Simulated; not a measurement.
In plane-wave PAW r²SCAN, GaSe in the hexagonal phase (P6_3/mmc; Ga on 4f, Se on 4f) relaxes to a = 3.772 Å, c = 16.693 Å. Ga has 3 nearest neighbours from 2.46 Å (trigonal pyramidal); Se has 3 nearest neighbours from 2.46 Å (trigonal pyramidal). Against the elements it lies at -0.69 eV/atom, with no fitted shifts.

The Kohn–Sham gap is 1.60 eV (direct). The valence maximum lies at Γ and the conduction minimum at Γ.

Measured, for comparison: gap (eV) 2.02 [temperature not stated; as given in Sangtae Kim, Miso Lee, Changho Hong et al., Scientific Data (2020), doi:10.1038/s41597-020-00723-8] against 1.60 (no spin–orbit coupling). The calculation is for a static lattice.

Symmetry was held in the r²SCAN relaxation. A crystal of weakly bound layers computed without a dispersion correction: the cell and the soft elastic constants depend strongly on that. The references are the lowest solids computed at this level, not always the standard phases. Scalar-relativistic: spin–orbit coupling is off unless named, which matters more the heavier the elements.

Potentials: the later of the program's two PAW sets.
